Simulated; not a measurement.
Q: Ga2O3 in space group C2/m (No. 12; Pearson symbol mS20) is relaxed with PBE (plane waves, PAW). What lattice parameters of the conventional cell result?

A: a = 12.455 Å, b = 3.083 Å, c = 5.877 Å, β = 103.7°.

Q: Give the free coordinates with the occupied sites.

A: In one choice of origin and axes:

```json
[
 {"atom": "Ga", "site": "4i", "symmetry": "m", "x": "0.1585", "y": "0.5000", "z": "0.3142"},
 {"atom": "Ga", "site": "4i", "symmetry": "m", "x": "0.0899", "y": "0.0000", "z": "0.7947"},
 {"atom": "O", "site": "4i", "symmetry": "m", "x": "0.4960", "y": "0.0000", "z": "0.2567"},
 {"atom": "O", "site": "4i", "symmetry": "m", "x": "0.1737", "y": "0.0000", "z": "0.5643"},
 {"atom": "O", "site": "4i", "symmetry": "m", "x": "0.1635", "y": "0.0000", "z": "0.1092"}
]
```

Q: Is it a metal or does it have a gap at this level?

A: A gap of 2.01 eV.

Measured, for comparison: gap (eV) 4.85 [ARPES, indirect, as cited; room temperature; as given in Kelsey A. Mengle, Guangsha Shi, Dylan Bayerl et al., Applied Physics Letters (2016), arXiv:1902.02681] against 2.01. The calculation is for a static lattice.

The cell was relaxed with PBE under the symmetry of its start. Scalar-relativistic: spin–orbit coupling is off unless named, which matters more the heavier the elements.

Potentials: the earlier of the program's two PAW sets.
